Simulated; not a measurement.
With DFT-HSE06 with PAW potentials, KCl in the rock salt structure (Fm-3m) relaxes to a = 6.345 Å. K has 6 nearest neighbours from 3.17 Å (octahedral); Cl has 6 nearest neighbours from 3.17 Å (octahedral).

The Kohn–Sham gap is 6.41 eV (direct). The valence maximum lies at Γ and the conduction minimum at Γ.

An equation-of-state fit gives a bulk modulus of 17.2 GPa. Bader charges are K +0.86, Cl -0.86 e.

Measured, for comparison: gap (eV) 8.50 [temperature not stated; as given in David Koller, Peter Blaha, Fabien Tran, Journal of Physics Condensed Matter (2013), arXiv:1304.4470] against 6.41; a (Å) 6.248 [0 K or low temperature; as given in Klaus Doll, Hermann Stoll, Physical review. B, Condensed matter (1997), arXiv:cond-mat/9707218] against 6.345; B₀ (GPa) 19.7 [0 K or low temperature; 4 K; as given in Klaus Doll, Hermann Stoll, Physical review. B, Condensed matter (1997), arXiv:cond-mat/9707218] against 17.2. The calculation is for a static lattice.

The HSE06 relaxation kept the symmetry of its start. The hybrid was solved on a coarse mesh, the path and, where they were found, the r²SCAN edge points; its band edges are the extreme levels among these.

Potentials: the later of the program's two PAW sets.
